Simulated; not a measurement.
# B2H (doublet): the correlation ladder at distance B1–H3 = 1.048 Å, 6-31G

How much of the correlation energy of B2H (doublet) does each wave-function method recover here?

Method: 6-31G, core rule «outside noble gas», up to 2 orbitals frozen; program: unnamed code, Gaussian basis.

The runs, in order: UHF; CCSD(T) on ROHF; CCSD(T) on UHF; BCCD(T) on ROHF; CISD; CCSDT(Q) on ROHF; CCSDT(Q) on UHF; CISDTQ; CCSDTQ on ROHF; CCSDTQ on UHF; CASSCF and MRCISD+Q, 3 electrons in 3 orbitals; CASSCF and NEVPT2, 3 electrons in 3 orbitals; CASSCF and MRCISD+Q, 7 electrons in 9 orbitals; CASSCF and NEVPT2, 7 electrons in 9 orbitals; Full CI.

22 further runs of the same task are left out: 1 for a known fault of the program, 14 that didn't finish, 7 set aside as unsound or not needed.

### Step 1. The system

The geometry derives from a PBE0/def2-TZVP stationary point (not a proven minimum). One bond is set to the value named and the two fragments are kept rigid.

3 atoms, charge 0, spin multiplicity 2.

Atoms are counted from 1 here; the program's logs count them from 0.

Bond lengths: B1–B2 1.523 Å, B1–H3 1.048 Å. Angles: B2–B1–H3 180.0°.

In the tables R marks a restricted open-shell determinant and U an unrestricted one; 'valence' is the active space of 7 electrons in 9 orbitals; 'pair' is the active space of 3 electrons in 3 orbitals; energies count from the table's Hartree-Fock row.

### Step 2. UHF

File in.yaml:

```yaml
crystal:
  periodic: [false, false, false]
  atoms:
    - {symbol: B, position_ang: [0.000000, 0.000000, 0.158237]}
    - {symbol: B, position_ang: [0.000000, 0.000000, -1.364475]}
    - {symbol: H, position_ang: [0.000000, 0.000000, 1.206237]}
basis:
  gaussian: {orbitals: 6-31G}
magnetization: {spin_polarized: true, initial_magnetization: 1}
hamiltonian: {xc: hf}
output: {orbitals: {seedname: orbitals}}
```

On the command line:

```
> dft run in.yaml --threads 1 --pin off --events-out ev --progress --plain --max-ram 2393MiB
```

The program printed, shortened:

```text
Functional definition: HF
  name "HF"
  cite "Fock, Z. Phys. 61, 126 (1930) doi:10.1007/BF01340294"
  parent pbe
[...]
284 factors; integrals over basis functions are off by at most 1.8e-4 eV
[...]
mean field -1353.32663711 eV, -49.7338365960 hartree, gradient 4.1e-6 eV, S^2 1.751608; 7 other end points of the search recorded, 0 dependent functions left out
reference -1353.32663711 eV, -49.7338365960 hartree; 6, 5 occupied and 14, 15 virtual orbitals, 284 factors
Total energy: -1353.32663711 eV, -49.7338365960 hartree
```

Wall time 0.24 s (1 thread of Arm Neoverse V1, shared host).

From the report: ⟨S²⟩ of the determinant 1.752 (pure doublet: 0.75). The determinant is far from a pure spin state, so its energy mixes those of several spin states (harmless only where they are near-degenerate, as at dissociation).

### Step 3. CCSD(T) on ROHF

in.yaml: that of step 2 with these lines changed.

```diff
@@ -8,4 +8,3 @@
   gaussian: {orbitals: 6-31G}
-magnetization: {spin_polarized: true, initial_magnetization: 1}
-hamiltonian: {xc: hf}
-output: {orbitals: {seedname: orbitals}}
+magnetization: {spin_polarized: false, initial_magnetization: 1}
+correlation: {method: ccsd_t, electrons: outside_noble_gas}
```

The command is unchanged.

The program printed, shortened:

```text
Functional definition: HF
  name "HF"
  cite "Fock, Z. Phys. 61, 126 (1930) doi:10.1007/BF01340294"
  parent pbe
[...]
284 factors; integrals over basis functions are off by at most 1.8e-4 eV
[...]
mean field -1352.33010174 eV, -49.6972145968 hartree, gradient 1.8e-6 eV, S^2 0.750000; 7 other end points of the search recorded, 0 dependent functions left out
[...]
reference -1352.33010174 eV, -49.6972145968 hartree; 4, 3 occupied and 14, 15 virtual orbitals, 284 factors
second order -2.01251080 eV of doubles, -0.02662563 eV of singles
cycle   1  -2.79275081 eV  change   -3.3e-4 eV  update   4.2e-3
[...]
cycle  11  -2.80022685 eV  change   -4.9e-6 eV  update   4.0e-6
perturbative correction -0.08373113 eV, -0.0030770622 hartree
Total energy: -1355.21405972 eV, -49.8031980975 hartree
```

It took 0.93 s on 1 thread of Arm Neoverse V1, shared host.

From the report: correlation -2.8840 eV; T1 0.028; largest double amplitude 0.17.

### Step 4. CCSD(T) on UHF

in.yaml: that of step 3 with these lines changed.

```diff
@@ -8,3 +8,3 @@
   gaussian: {orbitals: 6-31G}
-magnetization: {spin_polarized: false, initial_magnetization: 1}
+magnetization: {spin_polarized: true, initial_magnetization: 1}
 correlation: {method: ccsd_t, electrons: outside_noble_gas}
```

The command is unchanged.

The program printed, shortened:

```text
Functional definition: HF
  name "HF"
  cite "Fock, Z. Phys. 61, 126 (1930) doi:10.1007/BF01340294"
  parent pbe
[...]
284 factors; integrals over basis functions are off by at most 1.8e-4 eV
[...]
mean field -1353.32663711 eV, -49.7338365960 hartree, gradient 1.8e-6 eV, S^2 1.751608; 19 other end points of the search recorded, 0 dependent functions left out
determinant -1353.32663711 eV, -49.7338365960 hartree, with singles and doubles -1355.80323765 eV, -49.8248499870 hartree
[...]
reference -1353.32663711 eV, -49.7338365960 hartree; 4, 3 occupied and 14, 15 virtual orbitals, 284 factors
second order -1.66649929 eV of doubles, -0.00000000 eV of singles
cycle   1  -2.66485420 eV  change    1.3e-6 eV  update   2.5e-6
perturbative correction -0.33962297 eV, -0.0124809141 hartree
WARN: the results are in doubt because among natural orbitals full CI differs from the method by +1.155 eV
Total energy: -1356.33111429 eV, -49.8442490958 hartree
In doubt: among natural orbitals full CI differs from the method by +1.155 eV
```

It took 1.8 s on 1 thread of Arm Neoverse V1, shared host.

From the report: ⟨S²⟩ of the determinant 1.752 (pure doublet: 0.75); correlation -3.0045 eV; T1 0.047; largest double amplitude 0.46. The determinant is far from a pure spin state, so its energy mixes those of several spin states (harmless only where they are near-degenerate, as at dissociation). The program marks this result as in doubt; its last lines say why.

### Step 5. BCCD(T) on ROHF

in.yaml: that of step 4 with these lines changed.

```diff
@@ -8,3 +8,3 @@
   gaussian: {orbitals: 6-31G}
-magnetization: {spin_polarized: true, initial_magnetization: 1}
-correlation: {method: ccsd_t, electrons: outside_noble_gas}
+magnetization: {spin_polarized: false, initial_magnetization: 1}
+correlation: {method: bccd_t, electrons: outside_noble_gas}
```

Launched as before.

The program printed, shortened:

```text
Functional definition: HF
  name "HF"
  cite "Fock, Z. Phys. 61, 126 (1930) doi:10.1007/BF01340294"
  parent pbe
[...]
284 factors; integrals over basis functions are off by at most 1.8e-4 eV
[...]
mean field -1352.33010174 eV, -49.6972145968 hartree, gradient 1.8e-6 eV, S^2 0.750000; 7 other end points of the search recorded, 0 dependent functions left out
[...]
reference -1352.33010174 eV, -49.6972145968 hartree; 4, 3 occupied and 14, 15 virtual orbitals, 284 factors
second order -2.01251080 eV of doubles, -0.02662563 eV of singles
cycle   1  -2.79340232 eV  change   -9.8e-4 eV  update   7.2e-3
[...]
cycle  13  -2.79740133 eV  change   -6.6e-6 eV  update   6.8e-6
perturbative correction -0.08507211 eV, -0.0031263425 hartree
Total energy: -1355.21257518 eV, -49.8031435418 hartree
```

It took 1.1 s on 1 thread of Arm Neoverse V1, shared host.

From the report: correlation -2.8825 eV; largest double amplitude 0.16.

### Step 6. CISD

in.yaml: that of step 5 with these lines changed.

```diff
@@ -9,2 +9,2 @@
 magnetization: {spin_polarized: false, initial_magnetization: 1}
-correlation: {method: bccd_t, electrons: outside_noble_gas}
+correlation: {active_space: {ras: {orbitals: [3, 1, 14], electrons: 7, max_holes: 2, max_particles: 2}, fixed_orbitals: true}}
```

Same command.

The program printed, shortened:

```text
Functional definition: HF
  name "HF"
  cite "Fock, Z. Phys. 61, 126 (1930) doi:10.1007/BF01340294"
  parent pbe
[...]
284 factors; integrals over basis functions are off by at most 1.8e-4 eV
[...]
mean field -1352.33010174 eV, -49.6972145968 hartree, gradient 1.8e-6 eV, S^2 0.750000; 7 other end points of the search recorded, 0 dependent functions left out
reference -1352.33010174 eV, -49.6972145968 hartree; 6, 5 occupied and 14, 15 virtual orbitals, 284 factors
state -1354.99444816 eV, -49.7951275217 hartree
Total energy: -1354.99444816 eV, -49.7951275217 hartree
```

Run time: 0.6 s. Hardware: 1 thread of Arm Neoverse V1, shared host.

From the report: 1,466 determinants.

### Step 7. CCSDT(Q) on ROHF

in.yaml: that of step 6 with these lines changed.

```diff
@@ -9,2 +9,2 @@
 magnetization: {spin_polarized: false, initial_magnetization: 1}
-correlation: {active_space: {ras: {orbitals: [3, 1, 14], electrons: 7, max_holes: 2, max_particles: 2}, fixed_orbitals: true}}
+correlation: {method: ccsdt_q, electrons: outside_noble_gas}
```

Same command.

The program printed, shortened:

```text
Functional definition: HF
  name "HF"
  cite "Fock, Z. Phys. 61, 126 (1930) doi:10.1007/BF01340294"
  parent pbe
[...]
435 factors; integrals over basis functions are off by at most 1.4e-7 eV
[...]
mean field -1352.33011009 eV, -49.6972149037 hartree, gradient 1.9e-6 eV, S^2 0.750000; 7 other end points of the search recorded, 0 dependent functions left out
[...]
determinant -1352.33011009 eV, -49.6972149037 hartree, with singles and doubles -1355.12252947 eV, -49.7998344230 hartree
[...]
reference -1352.33011009 eV, -49.6972149037 hartree; 4, 3 occupied and 14, 15 virtual orbitals, 435 factors
second order -2.01252794 eV of doubles, -0.02662583 eV of singles
cycle   1  -2.48525730 eV  change   -4.4e-1 eV  update   7.4e-2
[...]
cycle  28  -2.98642490 eV  change   -1.9e-7 eV  update   1.7e-7
perturbative correction -0.03399567 eV, -0.0012493180 hartree
WARN: these amplitudes may be one of several solutions (largest doubles amplitude 0.84, level shift 0.00 eV)
Total energy: -1355.35053066 eV, -49.8082133123 hartree
```

Run time: 3.4 s. Hardware: 1 thread of Arm Neoverse V1, shared host.

From the report: correlation -3.0204 eV; T1 0.027; largest double amplitude 0.84. The report flags that the cluster equations may have other roots.

### Step 8. CCSDT(Q) on UHF

in.yaml: that of step 7 with these lines changed.

```diff
@@ -8,3 +8,3 @@
   gaussian: {orbitals: 6-31G}
-magnetization: {spin_polarized: false, initial_magnetization: 1}
+magnetization: {spin_polarized: true, initial_magnetization: 1}
 correlation: {method: ccsdt_q, electrons: outside_noble_gas}
```

Launched as before.

The program printed, shortened:

```text
Functional definition: HF
  name "HF"
  cite "Fock, Z. Phys. 61, 126 (1930) doi:10.1007/BF01340294"
  parent pbe
[...]
435 factors; integrals over basis functions are off by at most 1.4e-7 eV
[...]
mean field -1353.32665943 eV, -49.7338374165 hartree, gradient 1.8e-6 eV, S^2 1.751608; 19 other end points of the search recorded, 0 dependent functions left out
determinant -1353.32665943 eV, -49.7338374165 hartree, with singles and doubles -1355.80326556 eV, -49.8248510129 hartree
[...]
second order -1.66651251 eV of doubles, -0.00000000 eV of singles
cycle   1  -2.04791140 eV  change   -3.8e-1 eV  update   6.8e-2
[...]
perturbative correction -0.02871508 eV, -0.0010552597 hartree
the amplitudes ended above the screening CCSD energy; trying again from the screening CCSD amplitudes
[...]
cycle   2  -3.23383333 eV  change   -3.3e-8 eV  update   1.4e-7
WARN: the amplitudes ended 0.668 eV above the screening CCSD of this reference; a lower solution may exist
WARN: these amplitudes may be one of several solutions (largest doubles amplitude 0.93, level shift 0.00 eV)
Total energy: -1355.35237344 eV, -49.8082810330 hartree
```

Wall time 9 s (1 thread of Arm Neoverse V1, shared host).

From the report: ⟨S²⟩ of the determinant 1.752 (pure doublet: 0.75); correlation -2.0257 eV; T1 0.034; largest double amplitude 0.93. The determinant is far from a pure spin state, so its energy mixes those of several spin states (harmless only where they are near-degenerate, as at dissociation). The report flags that the cluster equations may have other roots.

### Step 9. CISDTQ

in.yaml: that of step 8 with these lines changed.

```diff
@@ -8,3 +8,3 @@
   gaussian: {orbitals: 6-31G}
-magnetization: {spin_polarized: true, initial_magnetization: 1}
-correlation: {method: ccsdt_q, electrons: outside_noble_gas}
+magnetization: {spin_polarized: false, initial_magnetization: 1}
+correlation: {active_space: {ras: {orbitals: [3, 1, 14], electrons: 7, max_holes: 4, max_particles: 4}, fixed_orbitals: true}}
```

The command is unchanged.

The program printed, shortened:

```text
Functional definition: HF
  name "HF"
  cite "Fock, Z. Phys. 61, 126 (1930) doi:10.1007/BF01340294"
  parent pbe
[...]
284 factors; integrals over basis functions are off by at most 1.8e-4 eV
[...]
mean field -1352.33010174 eV, -49.6972145968 hartree, gradient 1.8e-6 eV, S^2 0.750000; 7 other end points of the search recorded, 0 dependent functions left out
reference -1352.33010174 eV, -49.6972145968 hartree; 6, 5 occupied and 14, 15 virtual orbitals, 284 factors
state -1355.32792202 eV, -49.8073824600 hartree
Total energy: -1355.32792202 eV, -49.8073824600 hartree
```

It took 2.7 s on 1 thread of Arm Neoverse V1, shared host.

From the report: 97,335 determinants.

### Step 10. CCSDTQ on ROHF

in.yaml: that of step 9 with these lines changed.

```diff
@@ -9,2 +9,2 @@
 magnetization: {spin_polarized: false, initial_magnetization: 1}
-correlation: {active_space: {ras: {orbitals: [3, 1, 14], electrons: 7, max_holes: 4, max_particles: 4}, fixed_orbitals: true}}
+correlation: {method: ccsdtq, electrons: outside_noble_gas}
```

The command is unchanged.

The program printed, shortened:

```text
Functional definition: HF
  name "HF"
  cite "Fock, Z. Phys. 61, 126 (1930) doi:10.1007/BF01340294"
  parent pbe
[...]
435 factors; integrals over basis functions are off by at most 1.4e-7 eV
[...]
mean field -1352.33011009 eV, -49.6972149037 hartree, gradient 1.9e-6 eV, S^2 0.750000; 7 other end points of the search recorded, 0 dependent functions left out
[...]
determinant -1352.33011009 eV, -49.6972149037 hartree, with singles and doubles -1355.12252947 eV, -49.7998344230 hartree
[...]
reference -1352.33011009 eV, -49.6972149037 hartree; 4, 3 occupied and 14, 15 virtual orbitals, 435 factors
second order -2.01252794 eV of doubles, -0.02662583 eV of singles
cycle   1  -2.48525730 eV  change   -4.4e-1 eV  update   7.4e-2
[...]
cycle  31  -3.01691807 eV  change   -2.0e-7 eV  update   5.9e-7
WARN: these amplitudes may be one of several solutions (largest doubles amplitude 0.98, level shift 0.00 eV)
Total energy: -1355.34702817 eV, -49.8080845979 hartree
```

Run time: 24 s. Hardware: 1 thread of Arm Neoverse V1, shared host.

From the report: correlation -3.0169 eV; T1 0.027; largest double amplitude 0.98. The report flags that the cluster equations may have other roots.

(Part 1 of 2 ends here.)
